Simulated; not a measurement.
TiSe2 (CdI2 type): measured values beside static-lattice DFT from the program (plane waves, PAW), each functional on its own relaxed cell.

Basis and source of the measured values:
- a, c: temperature not stated; as given in Torbjörn Björkman, The Journal of Chemical Physics (2014), arXiv:1406.2436
- C33: temperature not stated; sources disagree; as given in T Björkman, A Gulans, A V Krasheninnikov et al., Journal of Physics Condensed Matter (2012), arXiv:1206.3542

```json
[
 {"quantity": "a (Å)", "measured": "3.536", "LDA": "3.439", "PBE": "3.542", "PBE+D3(BJ)": "___"},
 {"quantity": "c (Å)", "measured": "5.996", "LDA": "5.802", "PBE": "6.698", "PBE+D3(BJ)": "___"},
 {"quantity": "C33 (GPa)", "measured": "39.0", "LDA": "63.3", "PBE": "–", "PBE+D3(BJ)": "___"}
]
```

Problem. Complete the blanks.

Solution. 
- a (Å), PBE+D3(BJ): 3.482
- c (Å), PBE+D3(BJ): 5.863
- C33 (GPa), PBE+D3(BJ): 58.8

Where the basis is not the static lattice, differences also hold thermal and zero-point effects, which the calculations leave out.

Weakly bound layers, chains or molecules computed without a dispersion correction, so cells and soft constants are ill determined: TiSe2, CdI2 type with LDA; TiSe2, CdI2 type with PBE. All cells were relaxed under the symmetry of their starts (and spin orders); stability against distortions was not tested throughout. Rows with no word on spin ran without spin polarisation. Scalar-relativistic: spin–orbit coupling is off unless named, which matters more the heavier the elements.

Potentials: the later of the program's two PAW sets.

The program is a plane-wave DFT code.
